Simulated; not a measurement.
# MgSiH (quartet): correlated methods under varied settings at scale of all distances = 2.394

Aim: run MgSiH (quartet) at one geometry under a spread of methods and options, and see what each costs and gives.

Program: an electronic-structure code, Gaussian basis. Level of theory: the settings change from run to run. These are calculated values, not measurements.

14 further runs of the same task are left out: 10 that didn't finish, 4 set aside as unsound or not needed.

## Step 1: What is computed

The geometry derives from a PBE0/def2-TZVP stationary point (not a proven minimum). All distances are scaled together.

3 atoms, charge 0, spin multiplicity 4.

Atoms are counted from 1 here; the program's logs count them from 0.

No contacts short enough for the rule that draws bonds.

## Step 2: CASCI(7,7)/def2-SVP

in.yaml

```yaml
crystal:
  periodic: [false, false, false]
  atoms:
    - {symbol: Si, position_ang: [0.000000, 0.000000, 0.784115]}
    - {symbol: Mg, position_ang: [0.000000, 0.000000, -5.151090]}
    - {symbol: H, position_ang: [0.000000, 0.000000, 4.366975]}
basis:
  gaussian: {orbitals: def2-SVP}
magnetization: {spin_polarized: false, initial_magnetization: 3}
correlation: {active_space: {window: {electrons: 7, orbitals: 7}, fixed_orbitals: true}}
output: {forces: true}
```

Run with:

```bash
dft run in.yaml --threads 1 --pin off --events-out ev --progress --plain --max-ram 2393MiB
```

The program printed:

```text
Functional definition: HF
  name "HF"
  cite "Fock, Z. Phys. 61, 126 (1930) doi:10.1007/BF01340294"
  parent pbe
  exchange = exact_x
  correlation = 0
364 factors; integrals over basis functions are off by at most 2.1e-4 eV
mean field evaluation 1: about -13299.8920 eV, gradient 5.8e0 eV
mean field evaluation 2: about -13299.8938 eV, gradient 5.8e0 eV
mean field evaluation 4: about -13300.3998 eV, gradient 2.4e0 eV
mean field evaluation 8: about -13300.4866 eV, gradient 7.0e-1 eV
mean field evaluation 16: about -13300.4936 eV, gradient 2.0e-6 eV
mean field evaluation 32: about -13300.4687 eV, gradient 2.2e-1 eV
mean field evaluation 64: about -13300.4642 eV, gradient 9.9e-1 eV
mean field evaluation 96: about -13300.4439 eV, gradient 9.5e-4 eV
mean field -13300.49357858 eV, -488.7841236146 hartree, gradient 2.2e-6 eV, S^2 3.750000; 9 other end points of the search recorded, 0 dependent functions left out
reference -13300.49357858 eV, -488.7841236146 hartree; 15, 12 occupied and 26, 29 virtual orbitals, 364 factors
state -13300.83053572 eV, -488.7965065609 hartree
the calculation of the forces begins
WARN: the results are in doubt because the space or a class takes a part of the degenerate orbitals at 1.4122 eV
Total energy: -13300.83053572 eV, -488.7965065609 hartree
Atom 0 at     0.000000     0.000000     0.784115 Å, force     0.000000    -0.000000     0.038515 eV/Å
Atom 1 at     0.000000     0.000000    -5.151090 Å, force    -0.000000     0.000000    -0.053081 eV/Å
Atom 2 at     0.000000     0.000000     4.366975 Å, force    -0.000000    -0.000000     0.014566 eV/Å
Dipole moment:    -0.000000     0.000000    -0.481657 e Å
In doubt: the space or a class takes a part of the degenerate orbitals at 1.4122 eV
```

Wall time 0.78 s (1 thread of Arm Neoverse V1, shared host).

From the report: 128 determinants; active occupations 1.98, 1.95, 1.00, 1.00, 1.00, 0.05, 0.02. Mind the lines of doubt at the end of the log.

## Step 3: CCSD(T) on UHF/6-31++G**

in.yaml

```yaml
crystal:
  periodic: [false, false, false]
  atoms:
    - {symbol: Si, position_ang: [0.000000, 0.000000, 0.784115]}
    - {symbol: Mg, position_ang: [0.000000, 0.000000, -5.151090]}
    - {symbol: H, position_ang: [0.000000, 0.000000, 4.366975]}
basis:
  gaussian: {orbitals: "6-31++G**"}
magnetization: {spin_polarized: true, initial_magnetization: 3}
correlation: {method: ccsd_t, electrons: outside_noble_gas, diis_vectors: 4}
scf: {omitted_lower_state_checks: [cluster_reference]}
```

Same command.

The program printed:

```text
Functional definition: HF
  name "HF"
  cite "Fock, Z. Phys. 61, 126 (1930) doi:10.1007/BF01340294"
  parent pbe
  exchange = exact_x
  correlation = 0
these checks for a lower state are left out or cut short: cluster_reference
420 factors; integrals over basis functions are off by at most 5.9e-4 eV
mean field evaluation 1: about -13303.3792 eV, gradient 5.8e0 eV
mean field evaluation 2: about -13303.3861 eV, gradient 5.8e0 eV
mean field evaluation 4: about -13304.3776 eV, gradient 3.1e-1 eV
mean field evaluation 8: about -13304.3807 eV, gradient 8.5e-4 eV
mean field evaluation 16: about -13303.2340 eV, gradient 6.2e0 eV
mean field evaluation 32: about -13304.3388 eV, gradient 3.3e-1 eV
mean field evaluation 64: about -13304.3800 eV, gradient 8.2e-2 eV
mean field evaluation 96: about -13304.3204 eV, gradient 5.3e-4 eV
mean field -13304.38074246 eV, -488.9269742522 hartree, gradient 2.9e-6 eV, S^2 3.756331; 11 other end points of the search recorded, 0 dependent functions left out
10 core orbitals not correlated: weight in the atoms' cores, before any rotation towards them, 1.000 or more for the frozen orbitals, at most 0.000 for the correlated occupied ones
reference -13304.38074246 eV, -488.9269742522 hartree; 5, 2 occupied and 37, 40 virtual orbitals, 420 factors
second order -1.71261097 eV of doubles, -0.00000000 eV of singles
cycle   1  -2.18975178 eV  change   -4.8e-1 eV  update   8.0e-2
cycle   2  -2.45593253 eV  change   -2.7e-1 eV  update   3.6e-2
cycle   3  -2.46613804 eV  change   -1.0e-2 eV  update   7.2e-3
cycle   4  -2.46906280 eV  change   -2.9e-3 eV  update   1.3e-3
cycle   5  -2.46862451 eV  change    4.4e-4 eV  update   4.8e-4
cycle   6  -2.46826381 eV  change    3.6e-4 eV  update   2.3e-4
cycle   7  -2.46814464 eV  change    1.2e-4 eV  update   1.6e-4
cycle   8  -2.46822189 eV  change   -7.7e-5 eV  update   1.0e-4
cycle   9  -2.46827965 eV  change   -5.8e-5 eV  update   5.9e-5
cycle  10  -2.46829294 eV  change   -1.3e-5 eV  update   3.3e-5
cycle  11  -2.46827980 eV  change    1.3e-5 eV  update   1.7e-5
cycle  12  -2.46827516 eV  change    4.6e-6 eV  update   9.0e-6
cycle  13  -2.46826986 eV  change    5.3e-6 eV  update   4.8e-6
perturbative correction -0.02410544 eV, -0.0008858585 hartree
Total energy: -13306.87311776 eV, -489.0185673550 hartree
Checks for a lower state left out: cluster_reference
```

Run time: 1.8 s. Hardware: 1 thread of Arm Neoverse V1, shared host.

From the report: ⟨S²⟩ of the determinant 3.756 (pure quartet: 3.75); correlation -2.4924 eV; T1 0.012; largest double amplitude 0.08.

## Step 4: MRCISD+Q(7,7)/def2-mTZVP

in.yaml

```yaml
crystal:
  periodic: [false, false, false]
  atoms:
    - {symbol: Si, position_ang: [0.000000, 0.000000, 0.784115]}
    - {symbol: Mg, position_ang: [0.000000, 0.000000, -5.151090]}
    - {symbol: H, position_ang: [0.000000, 0.000000, 4.366975]}
basis:
  gaussian: {orbitals: def2-mTZVP}
magnetization: {spin_polarized: false, initial_magnetization: 3}
correlation: {method: fic_mrcisd_q, electrons: outside_noble_gas, active_space: {window: {electrons: 7, orbitals: 7}, states: [{multiplicity: 4, weights: [1, 0.5, 1, 1]}]}}
```

The command is unchanged.

The program printed:

```text
Functional definition: HF
  name "HF"
  cite "Fock, Z. Phys. 61, 126 (1930) doi:10.1007/BF01340294"
  parent pbe
  exchange = exact_x
  correlation = 0
595 factors; integrals over basis functions are off by at most 2.2e-7 eV
mean field evaluation 1: about -13304.2408 eV, gradient 6.1e0 eV
mean field evaluation 2: about -13304.2444 eV, gradient 6.1e0 eV
mean field evaluation 4: about -13304.7924 eV, gradient 3.5e0 eV
mean field evaluation 8: about -13305.0409 eV, gradient 1.3e0 eV
mean field evaluation 16: about -13305.0857 eV, gradient 1.1e-6 eV
mean field evaluation 32: about -13305.0562 eV, gradient 2.3e-1 eV
mean field evaluation 64: about -13305.0850 eV, gradient 9.7e-2 eV
mean field evaluation 96: about -13305.0260 eV, gradient 7.2e-3 eV
mean field -13305.08565455 eV, -488.9528792938 hartree, gradient 1.4e-6 eV, S^2 3.750000; 9 other end points of the search recorded, 0 dependent functions left out
reference -13305.08565455 eV, -488.9528792938 hartree; 15, 12 occupied and 24, 27 virtual orbitals, 595 factors
state -13305.58831888 eV, -488.9713518670 hartree
state -13305.51981186 eV, -488.9688342808 hartree
state -13305.51981186 eV, -488.9688342808 hartree
state -13302.78999276 eV, -488.8685152789 hartree
contracted CI cycle   1: correlation 0.00000000 eV, 0.0000000000 hartree, residual 7.78e0 eV
contracted CI cycle   2: correlation -1.55853715 eV, -0.0572751840 hartree, residual 1.59e0 eV
contracted CI cycle   3: correlation -1.63793492 eV, -0.0601929982 hartree, residual 3.97e-1 eV
contracted CI cycle   4: correlation -1.64256478 eV, -0.0603631424 hartree, residual 1.17e-1 eV
contracted CI cycle   5: correlation -1.64285880 eV, -0.0603739474 hartree, residual 2.94e-2 eV
contracted CI cycle   6: correlation -1.64288086 eV, -0.0603747581 hartree, residual 9.39e-3 eV
contracted CI cycle   7: correlation -1.64288271 eV, -0.0603748262 hartree, residual 2.18e-3 eV
contracted CI cycle   8: correlation -1.64288280 eV, -0.0603748293 hartree, residual 5.46e-4 eV
state -13305.58831888 eV, -488.9713518670 hartree; corrected -13307.32580356 eV, -489.0352032515 hartree
contracted CI cycle   1: correlation 0.00000000 eV, 0.0000000000 hartree, residual 7.81e0 eV
contracted CI cycle   2: correlation -1.56772128 eV, -0.0576126943 hartree, residual 1.59e0 eV
contracted CI cycle   3: correlation -1.64737180 eV, -0.0605397971 hartree, residual 3.90e-1 eV
contracted CI cycle   4: correlation -1.65187436 eV, -0.0607052630 hartree, residual 1.08e-1 eV
contracted CI cycle   5: correlation -1.65210887 eV, -0.0607138811 hartree, residual 2.42e-2 eV
contracted CI cycle   6: correlation -1.65212355 eV, -0.0607144206 hartree, residual 8.24e-3 eV
contracted CI cycle   7: correlation -1.65212492 eV, -0.0607144709 hartree, residual 2.07e-3 eV
contracted CI cycle   8: correlation -1.65212499 eV, -0.0607144735 hartree, residual 4.76e-4 eV
contracted CI cycle   1: correlation 0.00000000 eV, 0.0000000000 hartree, residual 7.81e0 eV
contracted CI cycle   2: correlation -1.56772128 eV, -0.0576126943 hartree, residual 1.59e0 eV
contracted CI cycle   3: correlation -1.64737180 eV, -0.0605397971 hartree, residual 3.90e-1 eV
contracted CI cycle   4: correlation -1.65187436 eV, -0.0607052630 hartree, residual 1.08e-1 eV
contracted CI cycle   5: correlation -1.65210887 eV, -0.0607138811 hartree, residual 2.42e-2 eV
contracted CI cycle   6: correlation -1.65212355 eV, -0.0607144206 hartree, residual 8.24e-3 eV
contracted CI cycle   7: correlation -1.65212492 eV, -0.0607144709 hartree, residual 2.07e-3 eV
contracted CI cycle   8: correlation -1.65212499 eV, -0.0607144735 hartree, residual 4.76e-4 eV
state -13305.51981186 eV, -488.9688342808 hartree; corrected -13307.26758017 eV, -489.0330635815 hartree
state -13305.51981186 eV, -488.9688342808 hartree; corrected -13307.26758017 eV, -489.0330635815 hartree
contracted CI cycle   1: correlation 0.00000000 eV, 0.0000000000 hartree, residual 5.33e0 eV
contracted CI cycle   2: correlation -0.87175803 eV, -0.0320365167 hartree, residual 1.18e0 eV
contracted CI cycle   3: correlation -0.89732249 eV, -0.0329759932 hartree, residual 3.84e-1 eV
contracted CI cycle   4: correlation -0.90051276 eV, -0.0330932337 hartree, residual 1.18e-1 eV
contracted CI cycle   5: correlation -0.90071392 eV, -0.0331006259 hartree, residual 2.81e-2 eV
contracted CI cycle   6: correlation -0.90072984 eV, -0.0331012111 hartree, residual 8.43e-3 eV
contracted CI cycle   7: correlation -0.90073118 eV, -0.0331012604 hartree, residual 2.48e-3 eV
contracted CI cycle   8: correlation -0.90073126 eV, -0.0331012633 hartree, residual 4.98e-4 eV
state -13302.78999276 eV, -488.8685152789 hartree; corrected -13303.72664481 eV, -488.9029366070 hartree
an earlier search ended where averaged states of different weights were degenerate, so these states were given the mean of their weights and the orbitals were optimised with it
Total energy: -13306.27251961 eV, -488.9964957802 hartree
```

Run time: 4.9 s. Hardware: 1 thread of Arm Neoverse V1, shared host.

From the report: 151 determinants; active occupations (of the averaged states) 1.97, 1.69, 1.01, 0.79, 0.79, 0.71, 0.03.

## Step 5: MP2 on ROHF/STO-3G

in.yaml

```yaml
crystal:
  periodic: [false, false, false]
  atoms:
    - {symbol: Si, position_ang: [0.000000, 0.000000, 0.784115]}
    - {symbol: Mg, position_ang: [0.000000, 0.000000, -5.151090]}
    - {symbol: H, position_ang: [0.000000, 0.000000, 4.366975]}
basis:
  gaussian: {orbitals: STO-3G, fitting: {mean_field: def2-universal-jkfit}}
magnetization: {spin_polarized: false, initial_magnetization: 3}
correlation: {method: mp2, electrons: valence}
```

Same command.

The program printed:

```text
Functional definition: HF
  name "HF"
  cite "Fock, Z. Phys. 61, 126 (1930) doi:10.1007/BF01340294"
  parent pbe
  exchange = exact_x
  correlation = 0
258 factors; integrals over basis functions are off by at most 7.9e-3 eV
mean field evaluation 1: about -13133.6121 eV, gradient 8.9e0 eV
mean field evaluation 2: about -13140.7750 eV, gradient 1.0e1 eV
mean field evaluation 4: about -13141.4395 eV, gradient 3.2e0 eV
mean field evaluation 8: about -13133.6002 eV, gradient 8.1e0 eV
mean field evaluation 16: about -13141.4652 eV, gradient 5.1e-2 eV
mean field evaluation 32: about -13141.4642 eV, gradient 3.3e-3 eV
mean field evaluation 64: about -13141.4719 eV, gradient 9.4e-1 eV
mean field -13141.47519688 eV, -482.9403058733 hartree, gradient 2.5e-7 eV, S^2 3.750000; 7 other end points of the search recorded, 0 dependent functions left out
mean field evaluation 96: about -13141.4653 eV, gradient 4.2e-2 eV
6 core orbitals not correlated: weight in the atoms' cores, before any rotation towards them, 1.000 or more for the frozen orbitals, at most 0.000 for the correlated occupied ones
reference -13141.47519688 eV, -482.9403058733 hartree; 9, 6 occupied and 4, 7 virtual orbitals, 258 factors
second order -1.22550279 eV of doubles, -0.00000122 eV of singles
Total energy: -13142.70070088 eV, -482.9853423150 hartree
```

Run time: 0.42 s. Hardware: 1 thread of Arm Neoverse V1, shared host.

## Step 6: CISDT/6-31G

in.yaml

```yaml
crystal:
  periodic: [false, false, false]
  atoms:
    - {symbol: Si, position_ang: [0.000000, 0.000000, 0.784115]}
    - {symbol: Mg, position_ang: [0.000000, 0.000000, -5.151090]}
    - {symbol: H, position_ang: [0.000000, 0.000000, 4.366975]}
basis:
  gaussian: {orbitals: 6-31G}
magnetization: {spin_polarized: false, initial_magnetization: 3}
correlation: {active_space: {ras: {orbitals: [2, 3, 13], electrons: 7, max_holes: 3, max_particles: 3}, fixed_orbitals: true}}
accuracy: high
output: {forces: true}
```

Same command.

The program printed:

```text
Functional definition: HF
  name "HF"
  cite "Fock, Z. Phys. 61, 126 (1930) doi:10.1007/BF01340294"
  parent pbe
  exchange = exact_x
  correlation = 0
546 factors; integrals over basis functions are off by at most 3.4e-9 eV
mean field evaluation 1: about -13303.5714 eV, gradient 6.0e0 eV
mean field evaluation 2: about -13303.5720 eV, gradient 6.0e0 eV
mean field evaluation 4: about -13304.1668 eV, gradient 2.6e0 eV
mean field evaluation 8: about -13304.2469 eV, gradient 5.4e-1 eV
mean field evaluation 16: about -13304.2522 eV, gradient 1.9e-8 eV
mean field evaluation 32: about -13304.2221 eV, gradient 1.8e-1 eV
mean field evaluation 64: about -13304.1902 eV, gradient 3.2e-1 eV
mean field -13304.25223407 eV, -488.9222516559 hartree, gradient 1.9e-8 eV, S^2 3.750000; 7 other end points of the search recorded, 0 dependent functions left out
reference -13304.25223407 eV, -488.9222516559 hartree; 15, 12 occupied and 13, 16 virtual orbitals, 546 factors
state -13305.71433621 eV, -488.9759829185 hartree
the calculation of the forces begins
Total energy: -13305.71433621 eV, -488.9759829185 hartree
Atom 0 at     0.000000     0.000000     0.784115 Å, force     0.000000     0.000000     0.008463 eV/Å
Atom 1 at     0.000000     0.000000    -5.151090 Å, force    -0.000000    -0.000000     0.007472 eV/Å
Atom 2 at     0.000000     0.000000     4.366975 Å, force     0.000000    -0.000000    -0.015935 eV/Å
Dipole moment:     0.000000     0.000000    -0.010528 e Å
```

Run time: 4.9 s. Hardware: 1 thread of Arm Neoverse V1, shared host.

From the report: 23,613 determinants.

## Step 7: CCSD(T) on UHF/6-31G

in.yaml

```yaml
crystal:
  periodic: [false, false, false]
  atoms:
    - {symbol: Si, position_ang: [0.000000, 0.000000, 0.784115]}
    - {symbol: Mg, position_ang: [0.000000, 0.000000, -5.151090]}
    - {symbol: H, position_ang: [0.000000, 0.000000, 4.366975]}
basis:
  gaussian: {orbitals: 6-31G}
magnetization: {spin_polarized: true, initial_magnetization: 3}
correlation: {method: ccsd_t, electrons: outside_noble_gas}
accuracy: high
output: {forces: true}
```

The command is unchanged.

The program printed:

```text
Functional definition: HF
  name "HF"
  cite "Fock, Z. Phys. 61, 126 (1930) doi:10.1007/BF01340294"
  parent pbe
  exchange = exact_x
  correlation = 0
546 factors; integrals over basis functions are off by at most 3.4e-9 eV
mean field evaluation 1: about -13303.8581 eV, gradient 4.6e0 eV
mean field evaluation 2: about -13303.8596 eV, gradient 4.6e0 eV
mean field evaluation 4: about -13304.2525 eV, gradient 1.9e-1 eV
mean field evaluation 8: about -13304.2535 eV, gradient 1.9e-3 eV
mean field evaluation 16: about -13304.2521 eV, gradient 1.8e-1 eV
mean field evaluation 32: about -13304.2535 eV, gradient 1.3e-7 eV
mean field evaluation 64: about -13303.5185 eV, gradient 3.0e0 eV
mean field evaluation 96: about -13304.1910 eV, gradient 8.9e-9 eV
mean field evaluation 128: about -13301.6260 eV, gradient 2.5e0 eV
mean field evaluation 160: about -13301.8437 eV, gradient 4.8e-2 eV
mean field evaluation 192: about -13301.8919 eV, gradient 2.4e-3 eV
mean field evaluation 224: about -13301.1964 eV, gradient 6.0e-3 eV
mean field evaluation 256: about -13301.0384 eV, gradient 6.2e-3 eV
mean field evaluation 288: about -13301.1368 eV, gradient 8.0e-2 eV
mean field evaluation 320: about -13301.1964 eV, gradient 2.2e-3 eV
mean field evaluation 352: about -13301.7677 eV, gradient 1.3e-1 eV
mean field -13304.25347342 eV, -488.9222972012 hartree, gradient 4.2e-8 eV, S^2 3.750151; 29 other end points of the search recorded, 0 dependent functions left out
determinant -13304.25347342 eV, -488.9222972012 hartree, with singles and doubles -13305.77801230 eV, -488.9783229719 hartree
determinant -13304.19097003 eV, -488.9200002441 hartree, with singles and doubles -13305.71408993 eV, -488.9759738681 hartree
determinant -13301.89457808 eV, -488.8356093964 hartree, with singles and doubles -13302.93157377 eV, -488.8737182853 hartree
determinant -13301.89188296 eV, -488.8355103526 hartree, with singles and doubles -13302.90686257 eV, -488.8728101654 hartree
determinant -13301.88741245 eV, -488.8353460644 hartree, with singles and doubles -13302.92673676 eV, -488.8735405284 hartree
determinant -13301.87987967 eV, -488.8350692398 hartree, with singles and doubles -13302.85694477 eV, -488.8709757201 hartree
determinant -13301.84662318 eV, -488.8338470863 hartree, with singles and doubles -13302.87085532 eV, -488.8714869231 hartree
determinant -13301.84566780 eV, -488.8338119768 hartree, with singles and doubles -13302.86970279 eV, -488.8714445687 hartree
determinant -13301.80938385 eV, -488.8324785664 hartree, with singles and doubles -13302.88735159 eV, -488.8720931500 hartree
determinant -13301.80296678 eV, -488.8322427434 hartree, with singles and doubles -13302.87820303 eV, -488.8717569467 hartree
determinant -13301.76419082 eV, -488.8308177530 hartree, with singles and doubles -13302.85433921 eV, -488.8708799674 hartree
determinant -13301.19641161 eV, -488.8099522520 hartree, with singles and doubles -13303.18836378 eV, -488.8831551440 hartree
determinant -13301.13723101 eV, -488.8077774050 hartree, with singles and doubles -13303.07193828 eV, -488.8788765856 hartree
determinant -13301.06512030 eV, -488.8051273852 hartree, with singles and doubles -13303.07318089 eV, -488.8789222508 hartree
determinant -13301.06289914 eV, -488.8050457590 hartree, with singles and doubles -13303.08340980 eV, -488.8792981564 hartree
determinant -13301.03843804 eV, -488.8041468304 hartree, with singles and doubles -13302.95439217 eV, -488.8745568459 hartree
determinant -13301.03165566 eV, -488.8038975825 hartree, with singles and doubles -13303.01794482 eV, -488.8768923627 hartree
determinant -13301.02520128 eV, -488.8036603885 hartree, with singles and doubles -13303.08617612 eV, -488.8793998166 hartree
determinant -13300.97954961 eV, -488.8019827203 hartree, with singles and doubles -13302.79985013 eV, -488.8688775307 hartree
determinant -13304.25347342 eV, -488.9222972012 hartree, with singles and doubles -13305.77747896 eV, -488.9783033717 hartree
determinant -13304.19097003 eV, -488.9200002441 hartree, with singles and doubles -13305.71440727 eV, -488.9759855300 hartree
10 core orbitals not correlated: weight in the atoms' cores, before any rotation towards them, 1.000 or more for the frozen orbitals, at most 0.000 for the correlated occupied ones
reference -13304.25347342 eV, -488.9222972012 hartree; 5, 2 occupied and 13, 16 virtual orbitals, 546 factors
second order -0.89495451 eV of doubles, -0.00000000 eV of singles
cycle   1  -1.52400690 eV  change   -1.4e-6 eV  update   5.8e-6
cycle   2  -1.52400946 eV  change   -2.6e-6 eV  update   4.9e-6
cycle   3  -1.52400899 eV  change    4.6e-7 eV  update   1.7e-6
cycle   4  -1.52400775 eV  change    1.2e-6 eV  update   9.1e-7
cycle   5  -1.52400763 eV  change    1.2e-7 eV  update   4.3e-7
cycle   6  -1.52400781 eV  change   -1.8e-7 eV  update   2.9e-7
cycle   7  -1.52400799 eV  change   -1.9e-7 eV  update   2.0e-7
cycle   8  -1.52400801 eV  change   -1.7e-8 eV  update   1.4e-7
cycle   9  -1.52400801 eV  change    1.2e-9 eV  update   9.8e-8
cycle  10  -1.52400798 eV  change    3.2e-8 eV  update   5.5e-8
cycle  11  -1.52400796 eV  change    1.5e-8 eV  update   3.5e-8
cycle  12  -1.52400797 eV  change   -4.8e-9 eV  update   2.5e-8
cycle  13  -1.52400781 eV  change    1.5e-7 eV  update   8.1e-8
cycle  14  -1.52400772 eV  change    9.6e-8 eV  update   4.0e-8
cycle  15  -1.52400772 eV  change  -3.0e-10 eV  update   1.1e-8
cycle  16  -1.52400772 eV  change   -2.7e-9 eV  update   5.0e-9
cycle  17  -1.52400772 eV  change   -1.4e-9 eV  update   2.7e-9
cycle  18  -1.52400772 eV  change  -1.2e-10 eV  update   1.5e-9
cycle  19  -1.52400772 eV  change   1.5e-10 eV  update  7.4e-10
perturbative correction -0.00361187 eV, -0.0001327339 hartree
the calculation of the forces begins
Total energy: -13305.78109301 eV, -488.9784361859 hartree
Atom 0 at     0.000000     0.000000     0.784115 Å, force    -0.000000     0.000000     0.008482 eV/Å
Atom 1 at     0.000000     0.000000    -5.151090 Å, force     0.000000    -0.000000     0.007154 eV/Å
Atom 2 at     0.000000     0.000000     4.366975 Å, force     0.000000    -0.000000    -0.015636 eV/Å
Dipole moment:     0.000000    -0.000000    -0.009433 e Å
```

Run time: 4.1 s. Hardware: 1 thread of Arm Neoverse V1, shared host.

From the report: ⟨S²⟩ of the determinant 3.750 (pure quartet: 3.75); correlation -1.5276 eV; T1 0.008; largest double amplitude 0.12.

(Continued in part 2 of 2.)
